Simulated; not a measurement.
Antifluorite Mg2Si, treated with r²SCAN (PAW).

Numerical settings: plane-wave cutoff 600 eV, 10×10×10 k mesh, scalar-relativistic PAW data made under PBE.

Computed at the level's own relaxed cell.

```xyz
3
Lattice="0.0000 3.1690 3.1690 3.1690 0.0000 3.1690 3.1690 3.1690 0.0000" Properties=species:S:1:pos:R:3 pbc="T T T"
Mg     1.5845     1.5845     1.5845
Mg     4.7535     4.7535     4.7535
Si     0.0000     0.0000     0.0000
```

Give the elastic tensor (Voigt notation, GPa, ions relaxed, in the Cartesian axes of the cell as printed).


```
  128.1    23.2    23.2     0.0     0.0     0.0
   23.2   128.1    23.2     0.0     0.0     0.0
   23.2    23.2   128.1     0.0     0.0     0.0
    0.0     0.0     0.0    50.3     0.0     0.0
    0.0     0.0     0.0     0.0    50.3     0.0
    0.0     0.0     0.0     0.0     0.0    50.3
```

Measured, for comparison: elastic constant C11 121 GPa, elastic constant C12 22 GPa, elastic constant C44 46 GPa (temperature not stated, not corrected to a static lattice; as tabulated in Råsander and Moram (2015), arXiv:1505.02379). Computed (rounded) less measured: elastic constant C11 +6 %, elastic constant C12 +5 %, elastic constant C44 +9 %. A static lattice is as a rule a little smaller and stiffer than an uncorrected measurement, which narrows the difference in the elastic constant C11, elastic constant C12, elastic constant C44 and would widen misses of the other sign.
